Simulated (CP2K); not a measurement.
# PBE0/TZV2P-MOLOPT-PBE0-GTH (core potential) run of C2H3F3 (1,1,1-trifluoroethane)

What is the energy change on altering one bond length of C2H3F3 (1,1,1-trifluoroethane) at PBE0/TZV2P-MOLOPT-PBE0-GTH (core potential)? 

Program for the calculation: CP2K 2026.2.

1 further run of the same task is left out (set aside as unsound or not needed).

**Experimental background.**

NIST CCCBDB quotes, for the gas: dipole moment 2.32 D.

The runs below are set against these values where they give the same quantity.

### 1 Starting point

The species is C2H3F3 (8 atoms), meant as a singlet with charge 0. SMILES: `CC(F)(F)F`. The shape is that of a PBE0-D4/def2-TZVP optimisation.

Bond lengths: C1–C2 1.497 Å, C2–F3 1.341 Å, C2–F4 1.341 Å, C2–F5 1.341 Å, C1–H6 1.089 Å, C1–H7 1.089 Å, C1–H8 1.089 Å. Some angles: C1–C2–F3 111.8°, C1–C2–F4 111.8°, C1–C2–F5 111.8°, F3–C2–F4 107.1°, F3–C2–F5 107.1°, F4–C2–F5 107.1°, C2–C1–H6 109.3°, C2–C1–H7 109.3°, C2–C1–H8 109.3°, H6–C1–H7 109.7°.

### 2 The energy at PBE0/TZV2P-MOLOPT-PBE0-GTH (core potential)

job.inp reads:

```
&global
  project job
  run_type ENERGY
  print_level MEDIUM
&end global

&force_eval
  method QUICKSTEP
  &dft
    basis_set_file_name BASIS_MOLOPT_UZH
    basis_set_file_name BASIS_ADMM_UZH
    potential_file_name POTENTIAL_UZH
    &qs
      method GPW
      eps_default 1.0E-10
    &end qs
    ! real-space grids
    &mgrid
      cutoff 400
      rel_cutoff 50
      ngrids 4
    &end mgrid
    &poisson
      periodic NONE
      poisson_solver MULTIPOLE
    &end poisson
    &scf
      scf_guess ATOMIC
      eps_scf 1.0E-06
      max_scf 40
      &ot
        minimizer DIIS
        preconditioner FULL_SINGLE_INVERSE
      &end ot
      &outer_scf
        eps_scf 1.0E-06
        max_scf 10
      &end outer_scf
    &end scf
    &xc
      &xc_functional
        &pbe
          scale_x 0.75
          scale_c 1.0
        &end pbe
      &end xc_functional
      ! exact exchange
      &hf
        fraction 0.25
        &screening
          eps_schwarz 1.0E-09
        &end screening
        &memory
          max_memory 1050
        &end memory
      &end hf
    &end xc
    &auxiliary_density_matrix_method
      admm_type ADMMS
      exch_correction_func PBEX
    &end auxiliary_density_matrix_method
    ! extra output
    &print
      &moments
        periodic F
        reference COM
        max_moment 1
      &end moments
      &mo_cubes
        nlumo 3
        nhomo -1
        write_cube F
      &end mo_cubes
      &hirshfeld OFF
      &end hirshfeld
    &end print
  &end dft
  &subsys
    &cell
      abc 10.2 9.6 10.1
      periodic NONE
    &end cell
    &coord
      C     -0.615400    -0.141500     0.471500
      C      0.557600     0.109900    -0.423700
      F      1.692800    -0.382000     0.093900
      F      0.395200    -0.458200    -1.627700
      F      0.754200     1.420300    -0.629900
      H     -0.441600     0.335800     1.434900
      H     -0.738000    -1.214600     0.611200
      H     -1.512600     0.273100     0.014000
    &end coord
    &topology
      &center_coordinates
      &end center_coordinates
    &end topology
    &kind C
      basis_set ORB TZV2P-MOLOPT-PBE0-GTH-q4
      basis_set AUX_FIT admm-tzp-q4
      potential GTH-PBE0-q4
    &end kind
    &kind F
      basis_set ORB TZV2P-MOLOPT-PBE0-GTH-q7
      basis_set AUX_FIT admm-tzp-q7
      potential GTH-PBE0-q7
    &end kind
    &kind H
      basis_set ORB TZV2P-MOLOPT-PBE0-GTH-q1
      basis_set AUX_FIT admm-tzp-q1
      potential GTH-PBE0-q1
    &end kind
  &end subsys
&end force_eval
```

The run is started by

```sh
$ OMP_NUM_THREADS=1 cp2k.psmp -i job.inp > job.out 2>&1
```

The program printed:

```text
CP2K| version string:                                       CP2K version 2026.2
[...]
 GLOBAL| Method name                                                        CP2K
[...]
 GLOBAL| Run type                                                         ENERGY
[...]
 DFT| Spin restricted Kohn-Sham (RKS) calculation                            RKS
 DFT| Multiplicity                                                             1
[...]
 DFT| Charge                                                                   0
[...]
 FUNCTIONAL| PBE:
 QS| Method:                                                                 GPW
[...]
 QS| Density cutoff [a.u.]:                                                200.0
[...]
 QS| Relative density cutoff [a.u.]:                                        25.0
[...]
                             - Atoms:                                          8
[...]
                             - Spherical basis functions:                    187
[...]
 Number of electrons:                                                         32
[...]
     1 OT DIIS     0.80E-01    3.3     0.08904233       -82.6213705725 -8.26E+01
[...]
    37 OT DIIS     0.80E-01    2.1     0.00000081       -85.7847892282 -2.74E-10
  *** SCF run converged in    37 steps ***
[...]
  Overlap energy of the core charge distribution:               0.00000111781044
  Self energy of the core charge distribution:               -227.54356501859823
  Core Hamiltonian energy:                                     64.38710635912678
  Hartree energy:                                              95.87387095283255
  Exchange-correlation energy:                                -14.20622655897063
  Hartree-Fock Exchange energy:                                -4.29597608044427
  Total energy:                                               -85.78478922824338
[...]
                     Mulliken Population Analysis
 #  Atom  Element  Kind  Atomic population                           Net charge
       1     C        1          4.128357                             -0.128357
       2     C        1          3.399334                              0.600666
       3     F        2          7.236420                             -0.236420
       4     F        2          7.236425                             -0.236425
       5     F        2          7.236115                             -0.236115
       6     H        3          0.921049                              0.078951
       7     H        3          0.921189                              0.078811
       8     H        3          0.921111                              0.078889
 # Total charge                             32.000000                 -0.000000
[...]
  Dipole moment [Debye]
    X= -0.1816096E+01 Y= -0.3900887E+00 Z=  0.1386495E+01  Total=      2.3179173
[...]
 HOMO - LUMO gap [eV] :   13.936344
 ENERGY| Total FORCE_EVAL ( QS ) energy [hartree]            -85.784789228243383
[...]
```

It took 79 s on 1 thread of Arm Neoverse V2, shared host; peak memory 0.95 GiB.

### 3 The distorted shape at the same level

molecule.xyz reads:

```xyz
8

C     -1.201938    -0.267208     0.919129
C      0.557600     0.109900    -0.423700
F      1.692800    -0.382000     0.093900
F      0.395200    -0.458200    -1.627700
F      0.754200     1.420300    -0.629900
H     -1.028138     0.210092     1.882529
H     -1.324538    -1.340308     1.058829
H     -2.099138     0.147392     0.461629
```

qs.inp reads:

```
&global
   project qs
   run_type ENERGY
   print_level MEDIUM
&end global
&force_eval
   method QUICKSTEP
   &dft
      basis_set_file_name BASIS_MOLOPT_UZH
      basis_set_file_name BASIS_ADMM_UZH
      potential_file_name POTENTIAL_UZH
      &qs
         method GPW
         eps_default 1.0E-10
      &end qs
      &mgrid
         cutoff 400
         rel_cutoff 50
         ngrids 4
      &end mgrid
      &poisson
         periodic NONE
         poisson_solver MULTIPOLE
      &end poisson
      &scf
         scf_guess ATOMIC
         eps_scf 1.0E-06
         max_scf 30
         &ot
            minimizer DIIS
            preconditioner FULL_SINGLE_INVERSE
         &end ot
         &outer_scf
            eps_scf 1.0E-06
            max_scf 8
         &end outer_scf
      &end scf
      &xc
         &xc_functional
            &pbe
               scale_x 0.75
               scale_c 1.0
            &end pbe
         &end xc_functional
         &hf
            fraction 0.25
            &screening
               eps_schwarz 1.0E-09
            &end screening
            &memory
               max_memory 1050
            &end memory
         &end hf
      &end xc
      &auxiliary_density_matrix_method
         admm_type ADMMS
         exch_correction_func PBEX
      &end auxiliary_density_matrix_method
      &print
         &moments
            periodic F
            reference COM
            max_moment 1
         &end moments
         &mo_cubes
            nlumo 1
            nhomo -1
            write_cube F
         &end mo_cubes
         &hirshfeld OFF
         &end hirshfeld
      &end print
   &end dft
   &subsys
      &cell
         abc 10.8 9.8 10.5
         periodic NONE
      &end cell
      &topology
         coord_file_name molecule.xyz
         coord_file_format XYZ
         &center_coordinates
         &end center_coordinates
      &end topology
      &kind C
         basis_set ORB TZV2P-MOLOPT-PBE0-GTH-q4
         basis_set AUX_FIT admm-tzp-q4
         potential GTH-PBE0-q4
      &end kind
      &kind F
         basis_set ORB TZV2P-MOLOPT-PBE0-GTH-q7
         basis_set AUX_FIT admm-tzp-q7
         potential GTH-PBE0-q7
      &end kind
      &kind H
         basis_set ORB TZV2P-MOLOPT-PBE0-GTH-q1
         basis_set AUX_FIT admm-tzp-q1
         potential GTH-PBE0-q1
      &end kind
   &end subsys
&end force_eval
```

The run is started by

```sh
$ OMP_NUM_THREADS=1 cp2k.psmp qs.inp > qs.out
```

The program printed:

```text
CP2K| version string:                                       CP2K version 2026.2
[...]
 GLOBAL| Method name                                                        CP2K
[...]
 GLOBAL| Run type                                                         ENERGY
[...]
 DFT| Spin restricted Kohn-Sham (RKS) calculation                            RKS
 DFT| Multiplicity                                                             1
[...]
 DFT| Charge                                                                   0
[...]
 FUNCTIONAL| PBE:
 QS| Method:                                                                 GPW
[...]
 QS| Density cutoff [a.u.]:                                                200.0
[...]
 QS| Relative density cutoff [a.u.]:                                        25.0
[...]
                             - Atoms:                                          8
[...]
                             - Spherical basis functions:                    187
[...]
 Number of electrons:                                                         32
[...]
     1 OT DIIS     0.80E-01    3.3     0.10937915       -82.3101164287 -8.23E+01
[...]
     3 OT DIIS     0.80E-01    2.1     0.00000047       -85.6791175017 -1.46E-09
  *** SCF run converged in     3 steps ***
[...]
  Overlap energy of the core charge distribution:               0.00000109461694
  Self energy of the core charge distribution:               -227.54356501859823
  Core Hamiltonian energy:                                     63.82385202951362
  Hartree energy:                                              96.33333550108740
  Exchange-correlation energy:                                -14.05603899948041
  Hartree-Fock Exchange energy:                                -4.23670210886326
  Total energy:                                               -85.67911750172391
[...]
                     Mulliken Population Analysis
 #  Atom  Element  Kind  Atomic population                           Net charge
       1     C        1          4.181572                             -0.181572
       2     C        1          3.487146                              0.512854
       3     F        2          7.198890                             -0.198890
       4     F        2          7.198833                             -0.198833
       5     F        2          7.198576                             -0.198576
       6     H        3          0.911605                              0.088395
       7     H        3          0.911730                              0.088270
       8     H        3          0.911649                              0.088351
 # Total charge                             32.000000                 -0.000000
[...]
  Dipole moment [Debye]
    X= -0.1739600E+01 Y= -0.3739440E+00 Z=  0.1327991E+01  Total=      2.2202708
[...]
 HOMO - LUMO gap [eV] :    7.189301
 ENERGY| Total FORCE_EVAL ( QS ) energy [hartree]            -85.679117501723908
[...]
```

Wall time 72 s (1 thread of Arm Neoverse V2, shared host); peak memory 1 GiB.

### 4 What came out

At PBE0/TZV2P-MOLOPT-PBE0-GTH (core potential):

| quantity | value |
| --- | --- |
| first shape: total energy | -85.78479 Eh |
| first shape: dipole moment | 2.32 D |
| first shape: HOMO energy | -10.92 eV |
| first shape: LUMO energy | 3.02 eV |
| first shape: HOMO–LUMO gap | 13.94 eV |
| distorted shape: total energy | -85.67912 Eh |
| distorted shape: dipole moment | 2.22 D |
| distorted shape: HOMO energy | -8.71 eV |
| distorted shape: LUMO energy | -1.52 eV |
| distorted shape: HOMO–LUMO gap | 7.19 eV |
| energy change with the C1–C2 bond stretched from 1.497 to 2.245 Å | 2.875 eV |

What this shows: With the C1–C2 bond stretched from 1.497 to 2.245 Å the energy rises by 2.88 eV (66 kcal/mol). The measured dipole moment is 2.32 D (NIST CCCBDB); the computed value is within 0.01 D.
